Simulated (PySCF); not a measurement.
B3LYP has the VWN-RPA correlation part, as in Gaussian. 

Computed with PySCF with B3LYP-D3(BJ)/def2-TZVP // B3LYP-D3(BJ)/def2-SVP.

```python
import json, numpy as np
from pyscf import gto, dft
from fastk import lowrank_exchange
atoms = """
C      1.183522    -0.170333     0.020929
C      0.308114    -1.254935    -0.061097
C     -1.067152    -0.999622    -0.082263
N     -1.588439     0.228609    -0.028090
C     -0.744244     1.260319     0.050230
C      0.647090     1.117462     0.077988
H      2.265282    -0.326020     0.040058
H      0.680458    -2.280832    -0.107960
H     -1.780273    -1.830241    -0.146173
H     -1.196047     2.258593     0.093541
H      1.291689     1.997001     0.142834
"""
def scf(charge, spin, dm0=None):
    mol = gto.M(atom=atoms, basis='def2-tzvp', ecp={}, charge=charge, spin=spin, verbose=4, max_memory=10080)
    mf = dft.KS(mol, xc='b3lyp').density_fit(auxbasis="def2-universal-jkfit")
    mf.disp = 'd3bj'
    mf.grids.level = 3
    mf.conv_tol = 1e-8
    mf.max_cycle = 60
    mf.kernel(dm0)
    if not mf.converged:
        mf = mf.newton().run(mf.mo_coeff, mf.mo_occ).undo_soscf()
    return mf
mf = scf(0, 0)
lowrank_exchange(mf)  # same exchange matrices as the stock routine, built faster for response steps
e, occ = np.ravel(mf.mo_energy), np.ravel(mf.mo_occ)
ev = 27.211386245988
occupied, empty = np.sort(e[occ > 0]) * ev, np.sort(e[occ == 0]) * ev
print("highest occupied levels (eV):", np.round(occupied[-6:], 3))
print("lowest empty levels (eV):", np.round(empty[:6], 3))
res = dict(converged=bool(mf.converged), energy=mf.e_tot, dispersion=float(mf.get_dispersion()) if mf.do_disp() else 0.0, nlc=bool(mf.do_nlc()), nao=mf.mol.nao, cycles=mf.cycles,
           occupied=occupied[-8:].tolist(), empty=empty[:8].tolist(), dipole=mf.dip_moment().tolist(), s2=float(mf.spin_square()[0]),
           mulliken=mf.mulliken_pop(verbose=3)[1].tolist(), meta_lowdin=mf.mulliken_meta(verbose=3)[1].tolist())
mf.grids = dft.gen_grid.Grids(mf.mol).set(level=1).build()  # coarser grid for the response steps
for singlet, n in ((True, 6), (False, 3)):
    td = mf.TDA(); td.singlet = singlet; td.nstates = n; td.conv_tol = 1e-4; td.kernel(); td.analyze(verbose=3)
    res["singlets" if singlet else "triplets"] = dict(e=(td.e * ev).tolist(), converged=np.ravel(td.converged).tolist(), f=td.oscillator_strength().tolist() if singlet else None)
dm = mf.make_rdm1()
res["vertical"] = []
for charge, spin in [(1, 1)]:
    ion = scf(charge, spin, np.array([dm / 2, dm / 2]) if dm.ndim == 2 else dm.sum(0))
    res["vertical"].append(dict(charge=charge, spin=spin, energy=ion.e_tot, converged=bool(ion.converged), s2=float(ion.spin_square()[0]), homo=float(np.ravel(ion.mo_energy)[np.ravel(ion.mo_occ) > 0].max() * ev)))
json.dump(res, open("result.json", "w"))
```

Output (fastk is a local helper that only speeds up exchange builds; the second block of atomic charges is the meta-Löwdin one):

```
nuclear repulsion = 205.659311609499
number of shells = 86
number of NR pGTOs = 316
number of NR cGTOs = 216
basis = def2-tzvp
ecp = {}

******** <class 'pyscf.df.df_jk.DFRKS'> ********
method = DFRKS
initial guess = minao
damping factor = 0
level_shift factor = 0
DIIS = <class 'pyscf.scf.diis.CDIIS'>
diis_start_cycle = 1
diis_space = 8
diis_damp = 0
SCF conv_tol = 1e-08
SCF conv_tol_grad = None
SCF max_cycles = 60
direct_scf = False
XC library pyscf.dft.libxc version 7.1.2
    S. Lehtola, C. Steigemann, M. J. T. Oliveira, and M. A. L. Marques,  SoftwareX 7, 1–5 (2018)
XC functionals = b3lyp
    P. J. Stephens, F. J. Devlin, C. F. Chabalowski, and M. J. Frisch,  J. Phys. Chem. 98, 11623 (1994)
radial grids:
    Treutler-Ahlrichs [JCP 102, 346 (1995); DOI:10.1063/1.469408] (M4) radial grids

becke partition: Becke, JCP 88, 2547 (1988); DOI:10.1063/1.454033
grids dens level: 3
symmetrized grids: False
small_rho_cutoff = 0
Initial guess from minao.
tot grids = 133536
******** <class 'pyscf.df.df.DF'> ********
auxbasis = def2-universal-jkfit
Calc dispersion correction with DFTD3.
Parameters: xc=b3lyp, version=d3bj, atm=False
init E= -249.240007344609
  HOMO = -0.295906870433027  LUMO = -0.10604103316947  gap/eV = 5.16651
cycle= 1 E= -248.36202852386  delta_E= 0.878  |g|= 0.354  |ddm|= 2.75
  HOMO = -0.186312071274401  LUMO = 0.0079821843698392  gap/eV = 5.28702
cycle= 2 E= -248.34753066989  delta_E= 0.0145  |g|= 0.447  |ddm|= 1.12
  HOMO = -0.265046755988217  LUMO = -0.0382435642206334  gap/eV = 6.17163
cycle= 3 E= -248.3939417372  delta_E= -0.0464  |g|= 0.0884  |ddm|= 0.713
  HOMO = -0.260180831986086  LUMO = -0.0408244511788238  gap/eV = 5.96899
cycle= 4 E= -248.394991652884  delta_E= -0.00105  |g|= 0.0483  |ddm|= 0.0874
  HOMO = -0.264361147789082  LUMO = -0.0392248136043567  gap/eV = 6.12627
cycle= 5 E= -248.395519291647  delta_E= -0.000528  |g|= 0.0128  |ddm|= 0.0517
  HOMO = -0.262846191626173  LUMO = -0.0388396142611207  gap/eV = 6.09553
cycle= 6 E= -248.395559278251  delta_E= -4e-05  |g|= 0.00483  |ddm|= 0.0154
  HOMO = -0.263087474605668  LUMO = -0.0389699374305769  gap/eV = 6.09855
cycle= 7 E= -248.395565143408  delta_E= -5.87e-06  |g|= 0.000358  |ddm|= 0.00352
  HOMO = -0.26306714714571  LUMO = -0.0389811080201415  gap/eV = 6.09769
cycle= 8 E= -248.395565164372  delta_E= -2.1e-08  |g|= 0.000239  |ddm|= 0.000361
  HOMO = -0.263063064237745  LUMO = -0.0389688773909677  gap/eV = 6.09791
cycle= 9 E= -248.395565177224  delta_E= -1.29e-08  |g|= 2.97e-05  |ddm|= 0.000139
  HOMO = -0.263066379860338  LUMO = -0.0389688002731559  gap/eV = 6.09801
cycle= 10 E= -248.395565177433  delta_E= -2.08e-10  |g|= 6.36e-06  |ddm|= 3.9e-05
  HOMO = -0.263067309496173  LUMO = -0.0389691327355544  gap/eV = 6.09802
Extra cycle  E= -248.395565177426  delta_E= 6.65e-12  |g|= 8.22e-06  |ddm|= 1.22e-05
converged SCF energy = -248.395565177426
highest occupied levels (eV): [-11.176 -11.045 -10.117  -8.092  -7.404  -7.158]
lowest empty levels (eV): [-1.06  -0.736  1.156  1.918  2.21   2.751]
Calc dispersion correction with DFTD3.
Parameters: xc=b3lyp, version=d3bj, atm=False
Dipole moment(X, Y, Z, Debye):  2.19867, -0.31653,  0.03885
 ** Mulliken atomic charges  **
charge of    0C =     -0.10602
charge of    1C =     -0.10007
charge of    2C =     -0.03758
charge of    3N =     -0.21494
charge of    4C =     -0.03796
charge of    5C =     -0.09950
charge of    6H =      0.12414
charge of    7H =      0.11537
charge of    8H =      0.12060
charge of    9H =      0.12059
charge of   10H =      0.11536
 ** Mulliken atomic charges  **
charge of    0C =     -0.08573
charge of    1C =     -0.13973
charge of    2C =      0.00927
charge of    3N =     -0.25582
charge of    4C =      0.00926
charge of    5C =     -0.13970
charge of    6H =      0.12191
charge of    7H =      0.12155
charge of    8H =      0.11872
charge of    9H =      0.11872
charge of   10H =      0.12154
tot grids = 43384

******** <class 'pyscf.tdscf.rks.TDA'> for <class 'pyscf.df.df_jk.DFRKS'> ********
nstates = 6 singlet
deg_eia_thresh = 1.000e-03
wfnsym = None
conv_tol = 0.0001
eigh lindep = 1e-12
eigh level_shift = 0
eigh max_cycle = 100

Excitation energies (eV)
[4.80985504 5.03604808 5.56987749 6.51869793 7.46590801 7.55959611]

** Singlet excitation energies and oscillator strengths **
Excited State   1:      4.80986 eV    257.77 nm  f=0.0046
Excited State   2:      5.03605 eV    246.19 nm  f=0.0000
Excited State   3:      5.56988 eV    222.60 nm  f=0.0328
Excited State   4:      6.51870 eV    190.20 nm  f=0.0214
Excited State   5:      7.46591 eV    166.07 nm  f=0.0301
Excited State   6:      7.55960 eV    164.01 nm  f=0.0000

******** <class 'pyscf.tdscf.rks.TDA'> for <class 'pyscf.df.df_jk.DFRKS'> ********
nstates = 3 triplet
deg_eia_thresh = 1.000e-03
wfnsym = None
conv_tol = 0.0001
eigh lindep = 1e-12
eigh level_shift = 0
eigh max_cycle = 100

Excitation energies (eV)
[4.10618067 4.55081799 4.90511642]

** Triplet excitation energies and oscillator strengths **
Excited State   1:      4.10618 eV    301.95 nm  f=0.0000
Excited State   2:      4.55082 eV    272.44 nm  f=0.0000
Excited State   3:      4.90512 eV    252.77 nm  f=0.0000

nuclear repulsion = 205.659311609499
number of shells = 86
number of NR pGTOs = 316
number of NR cGTOs = 216
basis = def2-tzvp
ecp = {}

******** <class 'pyscf.df.df_jk.DFUKS'> ********
method = DFUKS
initial guess = minao
damping factor = 0
level_shift factor = 0
DIIS = <class 'pyscf.scf.diis.CDIIS'>
diis_start_cycle = 1
diis_space = 8
diis_damp = 0
SCF conv_tol = 1e-08
SCF conv_tol_grad = None
SCF max_cycles = 60
direct_scf = False
number electrons alpha = 21  beta = 20
XC library pyscf.dft.libxc version 7.1.2
    S. Lehtola, C. Steigemann, M. J. T. Oliveira, and M. A. L. Marques,  SoftwareX 7, 1–5 (2018)
XC functionals = b3lyp
    P. J. Stephens, F. J. Devlin, C. F. Chabalowski, and M. J. Frisch,  J. Phys. Chem. 98, 11623 (1994)
radial grids:
    Treutler-Ahlrichs [JCP 102, 346 (1995); DOI:10.1063/1.469408] (M4) radial grids

becke partition: Becke, JCP 88, 2547 (1988); DOI:10.1063/1.454033
grids dens level: 3
symmetrized grids: False
small_rho_cutoff = 0
tot grids = 133536
******** <class 'pyscf.df.df.DF'> ********
auxbasis = def2-universal-jkfit
Calc dispersion correction with DFTD3.
Parameters: xc=b3lyp, version=d3bj, atm=False
init E= -248.395565177426
  alpha nocc = 21  HOMO = -0.26306594304997  LUMO = -0.0389687949636746
  beta  nocc = 20  HOMO = -0.27210131260329  LUMO = -0.26306594304997

WARN: HOMO -0.26306594304997 >= LUMO -0.26306594304997

cycle= 1 E= -247.959911235994  delta_E= 0.436  |g|= 0.385  |ddm|= 0.654
  alpha nocc = 21  HOMO = -0.5463466530424  LUMO = -0.340635139223096
  beta  nocc = 20  HOMO = -0.558869998392909  LUMO = -0.544276008989176
  HOMO = -0.546346653042  LUMO = -0.544276008989  gap/eV = 0.05635
cycle= 2 E= -247.542068209157  delta_E= 0.418  |g|= 1.05  |ddm|= 1.07
  alpha nocc = 21  HOMO = -0.535151367863745  LUMO = -0.292739936067164
  beta  nocc = 20  HOMO = -0.511835202660045  LUMO = -0.483262152223368
  HOMO = -0.51183520266  LUMO = -0.483262152223  gap/eV = 0.77751
cycle= 3 E= -248.034140493864  delta_E= -0.492  |g|= 0.156  |ddm|= 0.839
  alpha nocc = 21  HOMO = -0.49397930378796  LUMO = -0.26435511516297
  beta  nocc = 20  HOMO = -0.480181430169601  LUMO = -0.447099647646368
  HOMO = -0.48018143017  LUMO = -0.447099647646  gap/eV = 0.90020
cycle= 4 E= -248.04516834311  delta_E= -0.011  |g|= 0.0406  |ddm|= 0.108
  alpha nocc = 21  HOMO = -0.496121896389987  LUMO = -0.266064909967733
  beta  nocc = 20  HOMO = -0.492661152994722  LUMO = -0.435336430887915
  HOMO = -0.492661152995  LUMO = -0.435336430888  gap/eV = 1.55989
cycle= 5 E= -248.046030383765  delta_E= -0.000862  |g|= 0.0185  |ddm|= 0.0358
  alpha nocc = 21  HOMO = -0.495699991117782  LUMO = -0.267979501851957
  beta  nocc = 20  HOMO = -0.493562675768793  LUMO = -0.434513799713343
  HOMO = -0.493562675769  LUMO = -0.434513799713  gap/eV = 1.60680
cycle= 6 E= -248.046154934991  delta_E= -0.000125  |g|= 0.011  |ddm|= 0.0148
  alpha nocc = 21  HOMO = -0.495646233909042  LUMO = -0.268079773159419
  beta  nocc = 20  HOMO = -0.494487882172284  LUMO = -0.434535243014629
  HOMO = -0.494487882172  LUMO = -0.434535243015  gap/eV = 1.63139
cycle= 7 E= -248.046245386078  delta_E= -9.05e-05  |g|= 0.0028  |ddm|= 0.0105
  alpha nocc = 21  HOMO = -0.495423341312637  LUMO = -0.268083985149936
  beta  nocc = 20  HOMO = -0.494682544156961  LUMO = -0.434322283235545
  HOMO = -0.494682544157  LUMO = -0.434322283236  gap/eV = 1.64249
cycle= 8 E= -248.04625695614  delta_E= -1.16e-05  |g|= 0.00187  |ddm|= 0.00425
  alpha nocc = 21  HOMO = -0.495286035681097  LUMO = -0.268181748307434
  beta  nocc = 20  HOMO = -0.494780578029154  LUMO = -0.434271467050522
  HOMO = -0.494780578029  LUMO = -0.434271467051  gap/eV = 1.64654
cycle= 9 E= -248.046262263431  delta_E= -5.31e-06  |g|= 0.000918  |ddm|= 0.00296
  alpha nocc = 21  HOMO = -0.495235156313463  LUMO = -0.268156536735107
  beta  nocc = 20  HOMO = -0.494811939296998  LUMO = -0.434202513351508
  HOMO = -0.494811939297  LUMO = -0.434202513352  gap/eV = 1.64927
cycle= 10 E= -248.046264309702  delta_E= -2.05e-06  |g|= 0.000341  |ddm|= 0.00217
  alpha nocc = 21  HOMO = -0.49526435156524  LUMO = -0.268201019888945
  beta  nocc = 20  HOMO = -0.494807611841079  LUMO = -0.434240173879672
  HOMO = -0.494807611841  LUMO = -0.43424017388  gap/eV = 1.64812
cycle= 11 E= -248.046264701528  delta_E= -3.92e-07  |g|= 0.000122  |ddm|= 0.00114
  alpha nocc = 21  HOMO = -0.495271730569755  LUMO = -0.268214823897898
  beta  nocc = 20  HOMO = -0.494797331093695  LUMO = -0.43423811765512
  HOMO = -0.494797331094  LUMO = -0.434238117655  gap/eV = 1.64790
cycle= 12 E= -248.046264736015  delta_E= -3.45e-08  |g|= 8.71e-05  |ddm|= 0.000332
  alpha nocc = 21  HOMO = -0.495274000312918  LUMO = -0.268217814723983
  beta  nocc = 20  HOMO = -0.494793129303231  LUMO = -0.43423608583042
  HOMO = -0.494793129303  LUMO = -0.43423608583  gap/eV = 1.64784
cycle= 13 E= -248.0462647412  delta_E= -5.19e-09  |g|= 5.51e-05  |ddm|= 0.000105
  alpha nocc = 21  HOMO = -0.495282238077984  LUMO = -0.268224325922055
  beta  nocc = 20  HOMO = -0.494796580976442  LUMO = -0.434237554751903
  HOMO = -0.494796580976  LUMO = -0.434237554752  gap/eV = 1.64790
Extra cycle  E= -248.046264736953  delta_E= 4.25e-09  |g|= 0.000108  |ddm|= 0.000103
converged SCF energy = -248.046264736953  <S^2> = 0.75720358  2S+1 = 2.0071907
```

The triplets listed need not be pyridine's three lowest. An iterative search for only three roots can skip a state whose symmetry is absent from its starting guesses, and the low-lying ³A1 π→π* state is probably missing here; ask for more roots to check.

Cost: around 4 core-minutes (rough).
